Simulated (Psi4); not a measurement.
C2H5O (SMILES [CH2-]CO), charge -1, singlet, at the geometry of the source list (a gas-phase anion, which may not be bound at this level); R2SCAN/cc-pVDZ run with Psi4.

The Psi4 input:
```
memory 2 GB

molecule {
-1 1
C     1.12145800   -0.48206800    0.00000000
C    -0.04672300    0.47777600    0.00000000
O    -1.23680600   -0.30935500    0.00000000
H    -1.99334600    0.29984000    0.00000000
H    -0.00416600    1.12582200    0.88693300
H    -0.00416600    1.12582200   -0.88693300
H     1.08187600   -1.11892000    0.88588100
H     1.08187600   -1.11892000   -0.88588100
}

set {
  basis cc-pvdz
  df_basis_scf cc-pvqz-jkfit
}

energy('r2scan')
print_variables()
```

What the program printed (banner, timings and long lists left out):

```
   => Loading Basis Set <=

    Name: CC-PVDZ
    Role: ORBITAL
    Keyword: BASIS

         ---------------------------------------------------------
                                   SCF
               by Justin Turney, Rob Parrish, Andy Simmonett
                          and Daniel G. A. Smith
                              RKS Reference
         ---------------------------------------------------------

  ==> Geometry <==

    Molecular point group: cs
    Full point group: Cs

    Geometry (in Angstrom), charge = -1, multiplicity = 1:

       Center              X                  Y                   Z               Mass
    ------------   -----------------  -----------------  -----------------  -----------------
         C            1.270732730169    -0.378068612858     0.000000000000    12.000000000000
         C            0.102551730169     0.581775387142     0.000000000000    12.000000000000
         O           -1.087531269831    -0.205355612858     0.000000000000    15.994914619570
         H           -1.844071269831     0.403839387142     0.000000000000     1.007825032230
         H            0.145108730169     1.229821387142     0.886933000000     1.007825032230
         H            0.145108730169     1.229821387142    -0.886933000000     1.007825032230
         H            1.231150730169    -1.014920612858     0.885881000000     1.007825032230
         H            1.231150730169    -1.014920612858    -0.885881000000     1.007825032230

  Running in cs symmetry.

  Rotational constants: A =      1.17571  B =      0.34627  C =      0.29738 [cm^-1]
  Rotational constants: A =  35246.79717  B =  10381.03996  C =   8915.37096 [MHz]
  Nuclear repulsion =   75.034058996990254

  Charge       = -1
  Multiplicity = 1
  Electrons    = 26
  Nalpha       = 13
  Nbeta        = 13

  ==> Algorithm <==

  SCF Algorithm Type is DF.
  DIIS enabled.
  MOM disabled.
  Fractional occupation disabled.
  Guess Type is SAD.
  Energy threshold   = 1.00e-06
  Density threshold  = 1.00e-06
  Integral threshold = 1.00e-12

  ==> Primary Basis <==

  Basis Set: CC-PVDZ
    Blend: CC-PVDZ
    Number of shells: 33
    Number of basis functions: 67
    Number of Cartesian functions: 70
    Spherical Harmonics?: true
    Max angular momentum: 2

  ==> DFT Potential <==

   => LibXC <=

    Version 7.1.2
    S. Lehtola, C. Steigemann, M. J. T. Oliveira, and M. A. L. Marques,  SoftwareX 7, 1–5 (2018) (10.1016/j.softx.2017.11.002)

[...]
   @DF-RKS iter   6:  -154.25784556824036   -1.51936e-03   2.26961e-04 DIIS/ADIIS
   @DF-RKS iter   7:  -154.25789455108389   -4.89828e-05   1.14164e-04 DIIS/ADIIS
   @DF-RKS iter   8:  -154.25791024623970   -1.56952e-05   1.32807e-05 DIIS
   @DF-RKS iter   9:  -154.25791044005496   -1.93815e-07   4.43522e-06 DIIS
   @DF-RKS iter  10:  -154.25791047027820   -3.02232e-08   8.46769e-07 DIIS
  Energy and wave function converged.

  ==> Post-Iterations <==

   Electrons on quadrature grid:
      Ntotal   =   25.9999900916 ; deviation = -9.908e-06

    Orbital Energies [Eh]
    ---------------------

    Doubly Occupied:

[...]
      10Ap     0.129790

    Virtual:

[...]
    Final Occupation by Irrep:
             Ap   App
    DOCC [    10,    3 ]
    NA   [    10,    3 ]
    NB   [    10,    3 ]

  @DF-RKS Final Energy:  -154.25791047027820

   => Energetics <=

    Nuclear Repulsion Energy =             75.0340589969902538
    One-Electron Energy =                -363.9580338357226310
    Two-Electron Energy =                 156.1289581123805590
    DFT Exchange-Correlation Energy =     -21.4628937439263900
    Empirical Dispersion Energy =           0.0000000000000000
    VV10 Nonlocal Energy =                  0.0000000000000000
    Total Energy =                       -154.2579104702782047

Computation Completed

Properties will be evaluated at   0.000000,   0.000000,   0.000000 [a0]

Properties computed using the SCF density matrix

 Multipole Moments:

 ------------------------------------------------------------------------------------
     Multipole            Electronic (a.u.)      Nuclear  (a.u.)        Total (a.u.)
 ------------------------------------------------------------------------------------

 L = 1.  Multiply by 2.5417464519 to convert [e a0] to [Debye]
 Dipole X            :         -2.5782499            0.8464164           -1.7318336
 Dipole Y            :         -0.0925398            0.7805262            0.6879864
 Dipole Z            :          0.0000000            0.0000000            0.0000000
 Magnitude           :                                                    1.8634841

 ------------------------------------------------------------------------------------

  Variable Map:
  ----------------------------------------------------------------------------
[...]
  Array Variable Map:
  ----------------------------------------------------------------------------
[...]
[...]
```
